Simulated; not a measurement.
Here is the system:

Sb₂Pt:
```xyz
12
Lattice="6.4620 0.0000 0.0000 0.0000 6.4620 0.0000 0.0000 0.0000 6.4620" Properties=species:S:1:pos:R:3 pbc="T T T"
Sb     2.4206     0.8103     5.6516
Sb     4.0413     5.6516     0.8103
Sb     0.8103     5.6516     2.4206
Sb     5.6516     0.8103     4.0413
Sb     5.6516     2.4206     0.8103
Sb     0.8103     4.0413     5.6516
Sb     4.0413     4.0413     4.0413
Sb     2.4206     2.4206     2.4206
Pt     0.0000     3.2310     3.2310
Pt     3.2310     3.2310     0.0000
Pt     3.2310     0.0000     3.2310
Pt     0.0000     0.0000     0.0000
```

This is the PBEsol-relaxed structure.

### Question
All from DFT-PBEsol with PAW potentials, unless another level is named. Estimate the electronic character.

### Answer
metallic (no gap).

### Question
And the density of states at the Fermi level?

### Answer
0.03 states/eV per atom (mean over ±0.08 eV).

### Question
And the formation energy from the elements (no fitted shifts)?

### Answer
-0.50 eV/atom.

### Question
Next, the gap with spin–orbit coupling?

### Answer
none (metallic).

Space group Pa-3. The PBEsol relaxation kept the symmetry of its start. The run is not spin-polarised. The measured gap is 0.11 eV (0 K or low temperature; as given in Y. Saeed, N. Singh, D. Parker et al., Journal of Applied Physics (2013), arXiv:1402.4256), which this level misses. The references are the lowest solids computed at this level, not always the standard phases. Scalar-relativistic: spin–orbit coupling is off unless named, which matters more the heavier the elements.

Potentials: the later of the program's two PAW sets.
